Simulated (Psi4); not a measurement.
# PBE0/def2-SVP (sweep point 7) run of C2H4 (ethene)

What is the vertical ionisation energy of C2H4 (ethene) at PBE0/def2-SVP (sweep point 7)? 

The calculation is run with Psi4 1.11.

**Experimental background.**

Ethylene is a planar molecule of D₂h symmetry, its two CH₂ groups joined by a σ and a π bond, and the spin–spin couplings map this framework. They were measured by ¹³C NMR on gaseous, doubly enriched ¹³C₂H₄ at room temperature and extrapolated to zero density. The one-bond couplings are ¹J(C,C) = 67.92 ± 0.02 Hz and ¹J(C,H) = 156.03 ± 0.02 Hz, and ²J(C,H) is −2.55 Hz [1]. Between protons the coupling is 2.53 Hz within a CH₂ group, 11.81 Hz cis and 19.18 Hz trans across the double bond, each ± 0.02 Hz [1]. The absolute shieldings of the isolated molecule, referenced to external liquid TMS, are 64.367 ± 0.003 ppm for ¹³C and 25.462 ± 0.002 ppm for ¹H [1].

The molecular symmetry divides the vibrations into infrared-active and infrared-inactive sets. Gas-phase fundamentals quoted from earlier work include the active modes ν₇ (CH₂ wag) at 949.3, ν₁₂ (CH₂ scissoring) at 1443.5, ν₁₁ (CH stretch) at 2988.7 and ν₉ (CH stretch) at 3105.5 cm⁻¹, and the inactive ν₈ at 943 and ν₃ (scissoring) at 1342 cm⁻¹ [4]. Anharmonicity is decisive for the CH stretches, whose harmonic wavenumbers lie higher by roughly 150 cm⁻¹.

Condensed surroundings move these bands unevenly. For ethylene held in a type I clathrate hydrate at 6 K, tentative assignments put ν₇ at 949.54, a component of ν₁₂ at 1434.79, ν₁₁ at 2974.33 and ν₉ at 3090.16 cm⁻¹ [4]. The wag is thus almost unmoved, while the CH stretches fall by 14–15 cm⁻¹. Bands tentatively given to ν₈ (937.25), ν₄ (1023.79), ν₆ (1222.66) and ν₃ (1338.13 cm⁻¹) also appear there [4], presumably because the water cage lowers the symmetry. Ethylene formed by adding hydrogen atoms to C₂H₂ ice at 10 K shows ν₇ at 956 and ν₁₂ at 1437 cm⁻¹ in reflection–absorption spectra [3]; the wag is here about 7 cm⁻¹ above its gas value.

Ethylene gas flowing in argon over activated carbon gave bands at 950, 1420, 2970 and 3129 cm⁻¹ [5]. The first agrees with ν₇. The others lie 19–24 cm⁻¹ from the nearest infrared-active gas-phase fundamentals listed here, possibly because they mark maxima of rotational envelopes, and are doubtful as band origins.

The π electrons give rise to the first strong absorption in the vacuum ultraviolet. At 1 mbar, ethylene gas shows a doublet with peaks at 172.8 and 174.1 nm [6], or 7.1–7.2 eV. The peaks stand on a continuum, and added argon shifts them to the red [6]. They fall where the π→3s Rydberg transition is known to begin, overlapping the broad π→π* band, so neither is a vertical π→π* energy.

Although it has no dipole moment, the neutral molecule binds a positron: resonant annihilation in low-pressure gas gives a binding energy of 20 ± 10 meV, the wide error bar reflecting additional uncertainties in the measurement [2].

Sources

[1] "Gas-Phase Studies of NMR Shielding and Indirect Spin–Spin Coupling in 13C-Enriched Ethane and Ethylene" (2024, doi:10.3390/molecules29184460)
[2] "Effect of chlorination on positron binding to hydrocarbons: experiment and theory" (2021, arXiv:2104.05338)
[3] "Formation of complex molecules in translucent clouds: Acetaldehyde, vinyl alcohol, ketene, and ethanol via nonenergetic processing of C2H2 ice" (2020, arXiv:2002.06971)
[4] "Infrared spectroscopy of clathrate hydrates for planetary science: the ethylene case" (2021, arXiv:2104.07107)
[5] "Ethylene Elimination Using Activated Carbons Obtained from Baru (Dipteryx alata vog.) Waste and Impregnated with Copper Oxide" (2024, doi:10.3390/molecules29122717)
[6] "Absorption spectroscopy of xenon and ethylene-noble gas mixtures at high pressure: Towards Bose-Einstein condensation of vacuum ultraviolet photons" (2016, arXiv:1608.00502)

The runs below aren't set against these values.

**1. The structure to begin with**

C2H4 has 6 atoms, charge 0, and is taken as a singlet. SMILES: `C=C`. The coordinates come from a GFN2-xTB relaxation.

Bond lengths: C1–C2 1.316 Å, C1–H3 1.078 Å, C1–H4 1.078 Å, C2–H5 1.078 Å, C2–H6 1.078 Å. Angles: C1–C2–H5 122.0°, C1–C2–H6 122.0°, C2–C1–H3 122.0°, C2–C1–H4 122.0°, H5–C2–H6 116.0°, H3–C1–H4 116.0°.

**2. A single-point energy at PBE0/def2-SVP (sweep point 7)**

Contents of input.dat:

```
memory 1.6 GB

molecule {
  0 1
  C     -0.086880    -0.636790    -0.142220
  C      0.086650     0.636720     0.142160
  H      0.031180    -1.409010     0.600400
  H     -0.356240    -0.969850    -1.131230
  H     -0.029250     1.409080    -0.600620
  H      0.354540     0.969850     1.131520
  symmetry c1
}

set basis def2-SVP
set puream true
set scf_type pk
set dft_radial_points 150
set dft_spherical_points 974

energy_value, wavefunction = energy('pbe0', return_wfn=True)
```

Command:

```console
$ psi4 input.dat output.dat -n 1
```

output.dat, shortened:

```text
[...]
  Running in c1 symmetry.
[...]
  Nuclear repulsion =   33.665849386684904
[...]
  Multiplicity = 1
[...]
  Nalpha       = 8
  Nbeta        = 8
[...]
    Number of basis functions: 48
[...]
   @RKS iter   1:   -78.25047073419331   -3.20445e-01   1.13663e-02 ADIIS/DIIS
[...]
   @RKS iter   6:   -78.42449456976681   -2.15019e-08   3.99045e-07 DIIS
[...]
    Orbital Energies [Eh]
    ---------------------
    Doubly Occupied:
       1A    -10.230827     2A    -10.229933     3A     -0.778404
       4A     -0.591629     5A     -0.483610     6A     -0.436019
       7A     -0.363588     8A     -0.288859
[...]
  @RKS Final Energy:   -78.42449456976681
   => Energetics <=
    Nuclear Repulsion Energy =             33.6658493866849042
    One-Electron Energy =                -170.7578108889072155
    Two-Electron Energy =                  67.9258319399144739
    DFT Exchange-Correlation Energy =      -9.2583650074589681
    Empirical Dispersion Energy =           0.0000000000000000
    VV10 Nonlocal Energy =                  0.0000000000000000
    Total Energy =                        -78.4244945697668072
[...]
 Multipole Moments:
 ------------------------------------------------------------------------------------
     Multipole            Electronic (a.u.)      Nuclear  (a.u.)        Total (a.u.)
 ------------------------------------------------------------------------------------
 L = 1.  Multiply by 2.5417464519 to convert [e a0] to [Debye]
 Dipole X            :         -0.0003938            0.0005538            0.0001601
 Dipole Y            :         -0.0002089            0.0001686           -0.0000403
 Dipole Z            :         -0.0001776            0.0001525           -0.0000251
 Magnitude           :                                                    0.0001670
[...]
```

Wall time 11 s (1 thread of Intel Xeon 6975P-C (Granite Rapids), shared host); peak memory 0.85 GiB.

**3. The doublet cation, same level**

Contents of calc.dat:

```
memory 1600 mb

molecule m {
  1 2
  C     -0.086880    -0.636790    -0.142220
  C      0.086650     0.636720     0.142160
  H      0.031180    -1.409010     0.600400
  H     -0.356240    -0.969850    -1.131230
  H     -0.029250     1.409080    -0.600620
  H      0.354540     0.969850     1.131520
  symmetry c1
}

set {
  basis def2-SVP
  reference uks
  puream true
  scf_type pk
  dft_radial_points 150
  dft_spherical_points 974
  maxiter 150
}

energy("pbe0")
print_variables()
```

Command:

```console
$ psi4 calc.dat calc.out -n 1
```

calc.out, shortened:

```text
[...]
  Running in c1 symmetry.
[...]
  Nuclear repulsion =   33.665849386684904
[...]
  Multiplicity = 2
[...]
  Nalpha       = 8
  Nbeta        = 7
[...]
    Number of basis functions: 48
[...]
   @UKS iter   1:   -78.00084911429111   -7.08232e-02   5.17884e-03 ADIIS/DIIS
[...]
   @UKS iter   7:   -78.03533790925570   -9.82757e-09   3.08001e-07 DIIS
[...]
   @S^2 Observed:                7.521137927E-01
[...]
    Orbital Energies [Eh]
    ---------------------
    Alpha Occupied:
       1A    -10.589623     2A    -10.588718     3A     -1.141328
       4A     -0.907159     5A     -0.802729     6A     -0.765168
       7A     -0.666828     8A     -0.658414
    Alpha Virtual:
       9A     -0.326399    10A     -0.132095    11A     -0.123528
      12A     -0.095082    13A     -0.015644    14A      0.063900
      15A      0.110475    16A      0.170992    17A      0.191148
      18A      0.192925    19A      0.288027    20A      0.292050
      21A      0.406825    22A      0.422417    23A      0.429123
      24A      0.438039    25A      0.531447    26A      0.789733
[...]
  @UKS Final Energy:   -78.03533790925570
   => Energetics <=
    Nuclear Repulsion Energy =             33.6658493866849042
    One-Electron Energy =                -165.4555862009783027
    Two-Electron Energy =                  62.7944585926631049
    DFT Exchange-Correlation Energy =      -9.0400596876254031
    Empirical Dispersion Energy =           0.0000000000000000
    VV10 Nonlocal Energy =                  0.0000000000000000
    Total Energy =                        -78.0353379092557020
[...]
 Multipole Moments:
 ------------------------------------------------------------------------------------
     Multipole            Electronic (a.u.)      Nuclear  (a.u.)        Total (a.u.)
 ------------------------------------------------------------------------------------
 L = 1.  Multiply by 2.5417464519 to convert [e a0] to [Debye]
 Dipole X            :         -0.0004508            0.0005538            0.0001030
 Dipole Y            :         -0.0001117            0.0001686            0.0000569
 Dipole Z            :         -0.0001211            0.0001525            0.0000314
 Magnitude           :                                                    0.0001218
[...]
```

Run time: 16 s. Hardware: 1 thread of Intel Xeon 6975P-C (Granite Rapids), shared host; peak memory 0.85 GiB.

**4. Outcome**

Level: PBE0/def2-SVP (sweep point 7).

| quantity | value |
| --- | --- |
| singlet C2H4: total energy | -78.42449 Eh |
| singlet C2H4: dipole moment | 0.00 D |
| singlet C2H4: HOMO energy | -7.86 eV |
| singlet C2H4: LUMO energy | 0.46 eV |
| singlet C2H4: HOMO–LUMO gap | 8.32 eV |
| doublet cation: total energy | -78.03534 Eh |
| doublet cation: HOMO energy (highest over α and β) | -17.92 eV |
| doublet cation: LUMO energy (lowest over α and β) | -13.25 eV |
| doublet cation: ⟨S²⟩ | 0.752 |
| vertical ionisation energy (to the doublet cation) | 10.589 eV |

**Reading.** Removing an electron at fixed nuclei costs 10.59 eV (244 kcal/mol). The negative HOMO energy of the first species, 7.86 eV, lies 2.73 eV below that difference.
